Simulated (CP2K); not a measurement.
# CO (carbon monoxide) at PBE0/aug-cc-pVTZ

Aim: the energy change on altering one bond length of CO (carbon monoxide) at PBE0/aug-cc-pVTZ, from 2 runs. 

Program for the calculation: CP2K 2026.2.

2 further runs of the same task are left out: 1 that didn't finish, 1 set aside as unsound or not needed.

**Experimental background.**

NIST CCCBDB quotes, for the gas: dipole moment 0.11 D.

How close the calculation comes is told below.

## Step 1: The molecule

CO: 2 atoms, total charge 0, spin state singlet. SMILES: `[C-]#[O+]`. The coordinates come from a PBE0-D4/def2-TZVP relaxation.

Bond lengths: C1–O2 1.123 Å.

## Step 2: A single-point energy at PBE0/aug-cc-pVTZ

Input file molecule.xyz:

```xyz
2

C      0.479900    -0.155100     0.247200
O     -0.479900     0.155100    -0.247200
```

Input file mol.inp:

```
&GLOBAL
   PROJECT_NAME mol
   RUN_TYPE ENERGY
   PRINT_LEVEL MEDIUM
&END GLOBAL

&FORCE_EVAL
   METHOD Quickstep
   &DFT
      BASIS_SET_FILE_NAME ./aug_cc_pvtz.basis
      POTENTIAL_FILE_NAME POTENTIAL
      &QS
         METHOD GAPW
         EPS_DEFAULT 1.0E-10
      &END QS
      # plane-wave cutoff in Ry
      &MGRID
         CUTOFF 280
         REL_CUTOFF 50
         NGRIDS 4
      &END MGRID
      # isolated system
      &POISSON
         PERIODIC NONE
         POISSON_SOLVER MULTIPOLE
      &END POISSON
      # SCF settings
      &SCF
         SCF_GUESS ATOMIC
         EPS_SCF 1.0E-07
         MAX_SCF 80
         ADDED_MOS 5
         &DIAGONALIZATION
            ALGORITHM STANDARD
         &END DIAGONALIZATION
         &MIXING
            METHOD DIRECT_P_MIXING
            ALPHA 0.4
         &END MIXING
      &END SCF
      # functional
      &XC
         &XC_FUNCTIONAL
            &HYB_GGA_XC_PBEH
            &END HYB_GGA_XC_PBEH
         &END XC_FUNCTIONAL
         &HF
            FRACTION 0.25
            &SCREENING
               EPS_SCHWARZ 1.0E-10
            &END SCREENING
            &MEMORY
               MAX_MEMORY 1050
            &END MEMORY
         &END HF
      &END XC
      # extra output
      &PRINT
         &MOMENTS
            PERIODIC F
            REFERENCE COM
            MAX_MOMENT 1
         &END MOMENTS
         &MO ON
            ENERGIES T
            OCCUPATION_NUMBERS T
            NDIGITS 6
            &EACH
               QS_SCF 0
            &END EACH
            ADD_LAST NUMERIC
         &END MO
         &LOWDIN ON
         &END LOWDIN
         &HIRSHFELD OFF
         &END HIRSHFELD
      &END PRINT
   &END DFT
   &SUBSYS
      &CELL
         ABC 9.6 8.9 9.1
         PERIODIC NONE
      &END CELL
      &TOPOLOGY
         COORD_FILE_NAME molecule.xyz
         COORD_FILE_FORMAT XYZ
         &CENTER_COORDINATES
         &END CENTER_COORDINATES
      &END TOPOLOGY
      &KIND C
         BASIS_SET aug-cc-pVTZ
         POTENTIAL ALL
         LEBEDEV_GRID 194
         RADIAL_GRID 100
      &END KIND
      &KIND O
         BASIS_SET aug-cc-pVTZ
         POTENTIAL ALL
         LEBEDEV_GRID 194
         RADIAL_GRID 100
      &END KIND
   &END SUBSYS
&END FORCE_EVAL
```

The run is started by

```bash
OMP_NUM_THREADS=1 cp2k.psmp -i mol.inp -o mol.out
```

Log, cut to the lines that bear on the results:

```text
CP2K| version string:                                       CP2K version 2026.2
[...]
 GLOBAL| Method name                                                        CP2K
[...]
 GLOBAL| Run type                                                         ENERGY
[...]
 DFT| Spin restricted Kohn-Sham (RKS) calculation                            RKS
 DFT| Multiplicity                                                             1
[...]
 DFT| Charge                                                                   0
[...]
 FUNCTIONAL| HYB_GGA_XC_PBEH:
[...]
 QS| Method:                                                                GAPW
[...]
 QS| Density cutoff [a.u.]:                                                140.0
[...]
 QS| Relative density cutoff [a.u.]:                                        25.0
[...]
                             - Atoms:                                          2
[...]
                             - Spherical basis functions:                     92
[...]
 Number of electrons:                                                         14
[...]
     1 P_Mix/Diag. 0.40E+00    8.3     0.72402930      -113.3864358823 -1.13E+02
[...]
    13 DIIS/Diag.  0.11E-07    1.1     0.00000006      -113.2270620660 -2.70E-13
  *** SCF run converged in    13 steps ***
[...]
  Overlap energy of the core charge distribution:               0.00001575274216
  Self energy of the core charge distribution:               -102.02286684691975
  Core Hamiltonian energy:                                    -14.04986356751694
  Hartree energy:                                              20.87837117756162
  Exchange-correlation energy:                                 -3.98473695383068
  Hartree-Fock Exchange energy:                                -3.32659716167908
[...]
                     Mulliken Population Analysis
 #  Atom  Element  Kind  Atomic population                           Net charge
       1     C        1          5.908932                              0.091068
       2     O        2          8.091068                             -0.091068
 # Total charge                             14.000000                  0.000000
[...]
  Dipole moment [Debye]
    X= -0.1032630E+00 Y=  0.3347224E-01 Z= -0.5329653E-01  Total=      0.1209304
 ENERGY| Total FORCE_EVAL ( QS ) energy [hartree]           -113.227062065953191
[...]
```

Wall time 24 s (1 thread of AMD EPYC 9R14 (Zen 4), shared host); peak memory 0.61 GiB.

## Step 3: The distorted shape

Input file run.inp:

```
&GLOBAL
  PROJECT_NAME run
  RUN_TYPE ENERGY
  PRINT_LEVEL MEDIUM
&END

&FORCE_EVAL
  METHOD QS
  &DFT
    BASIS_SET_FILE_NAME ./aug_cc_pvtz.basis
    POTENTIAL_FILE_NAME POTENTIAL
    &QS
      METHOD GAPW
      EPS_DEFAULT 1.0E-10
    &END
    &MGRID
      CUTOFF 280
      REL_CUTOFF 50
      NGRIDS 4
    &END
    &POISSON
      PERIODIC NONE
      POISSON_SOLVER MULTIPOLE
    &END
    &SCF
      SCF_GUESS ATOMIC
      EPS_SCF 1.0E-07
      MAX_SCF 40
      &OT
        MINIMIZER CG
        PRECONDITIONER FULL_SINGLE_INVERSE
      &END
      &OUTER_SCF
        EPS_SCF 1.0E-07
        MAX_SCF 10
      &END
    &END
    &XC
      &XC_FUNCTIONAL
        &HYB_GGA_XC_PBEH
        &END
      &END
      &HF
        FRACTION 0.25
        &SCREENING
          EPS_SCHWARZ 1.0E-10
        &END
        &MEMORY
          MAX_MEMORY 1050
        &END
      &END
    &END
    &PRINT
      &MOMENTS
        PERIODIC F
        REFERENCE COM
        MAX_MOMENT 1
      &END
      &MO_CUBES
        NLUMO 3
        NHOMO -1
        WRITE_CUBE F
      &END
      &LOWDIN ON
      &END
      &HIRSHFELD OFF
      &END
    &END
  &END
  &SUBSYS
    &CELL
      ABC 10.3 9.2 9.5
      PERIODIC NONE
    &END
    &COORD
      C      1.247744    -0.403261     0.642722
      O     -0.479900     0.155100    -0.247200
    &END
    &TOPOLOGY
      &CENTER_COORDINATES
      &END
    &END
    &KIND C
      BASIS_SET aug-cc-pVTZ
      POTENTIAL ALL
      LEBEDEV_GRID 194
      RADIAL_GRID 100
    &END
    &KIND O
      BASIS_SET aug-cc-pVTZ
      POTENTIAL ALL
      LEBEDEV_GRID 194
      RADIAL_GRID 100
    &END
  &END
&END
```

The run is started by

```bash
OMP_NUM_THREADS=1 cp2k.psmp run.inp > run.out
```

Log, cut to the lines that bear on the results:

```text
CP2K| version string:                                       CP2K version 2026.2
[...]
 GLOBAL| Method name                                                        CP2K
[...]
 GLOBAL| Run type                                                         ENERGY
[...]
 DFT| Spin restricted Kohn-Sham (RKS) calculation                            RKS
 DFT| Multiplicity                                                             1
[...]
 DFT| Charge                                                                   0
[...]
 FUNCTIONAL| HYB_GGA_XC_PBEH:
[...]
 QS| Method:                                                                GAPW
[...]
 QS| Density cutoff [a.u.]:                                                140.0
[...]
 QS| Relative density cutoff [a.u.]:                                        25.0
[...]
                             - Atoms:                                          2
[...]
                             - Spherical basis functions:                     92
[...]
 Number of electrons:                                                         14
[...]
     1 OT CG       0.80E-01    7.9     0.71959251       -98.5105844714 -9.85E+01
[...]
    22 OT CG       0.63E-02    1.1     0.00000004      -112.8483337191 -9.95E-14
  *** SCF run converged in    22 steps ***
[...]
  Overlap energy of the core charge distribution:               0.00000000000000
  Self energy of the core charge distribution:               -102.02286684691975
  Core Hamiltonian energy:                                    -15.13239222346330
  Hartree energy:                                              21.98100643036785
  Exchange-correlation energy:                                 -3.70378075235856
  Hartree-Fock Exchange energy:                                -3.18303936088370
[...]
                     Mulliken Population Analysis
 #  Atom  Element  Kind  Atomic population                           Net charge
       1     C        1          5.655360                              0.344640
       2     O        2          8.344640                             -0.344640
 # Total charge                             14.000000                  0.000000
[...]
  Dipole moment [Debye]
    X=  0.2419558E+01 Y= -0.7857026E+00 Z=  0.1250402E+01  Total=      2.8346241
[...]
 HOMO - LUMO gap [eV] :    3.526033
 ENERGY| Total FORCE_EVAL ( QS ) energy [hartree]           -112.848333719056029
[...]
```

It took 5.8 min on 1 thread of AMD EPYC 9R14 (Zen 4), shared host; peak memory 0.66 GiB.

## Step 4: Outcome

Level: PBE0/aug-cc-pVTZ.

| quantity | value |
| --- | --- |
| first shape: total energy | -113.22706 Eh |
| first shape: dipole moment | 0.12 D |
| first shape: HOMO energy | -10.72 eV |
| first shape: LUMO energy | -0.72 eV |
| first shape: HOMO–LUMO gap | 10.00 eV |
| distorted shape: total energy | -112.84833 Eh |
| distorted shape: dipole moment | 2.83 D |
| distorted shape: HOMO energy | -8.98 eV |
| distorted shape: LUMO energy | -5.46 eV |
| distorted shape: HOMO–LUMO gap | 3.53 eV |
| energy change with the C1–O2 bond stretched from 1.123 to 2.022 Å | 10.306 eV |

**Reading.** With the C1–O2 bond stretched from 1.123 to 2.022 Å the energy rises by 10.31 eV (238 kcal/mol). A restricted reference can't describe the breaking bond well at this length. Experiment gives 0.11 D for the dipole moment (NIST CCCBDB), so the computed value is 0.01 D (10 %) too high.
